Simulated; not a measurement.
Task: Mo (bcc (W type), Im-3m) is relaxed with plane-wave PAW PBE. What lattice parameters of the conventional cell result?

Result: a = 3.160 Å.

Measured, for comparison: a (Å) 3.141 [static lattice; 0 K; as given in Daniel Mejia-Rodriguez, S. B. Trickey, Physical review. B. (2018), arXiv:1807.09216] against 3.160. The calculation is for a static lattice.

The PBE relaxation kept the symmetry of its start. No spin polarisation was allowed.

Potentials: the earlier of the program's two PAW sets.
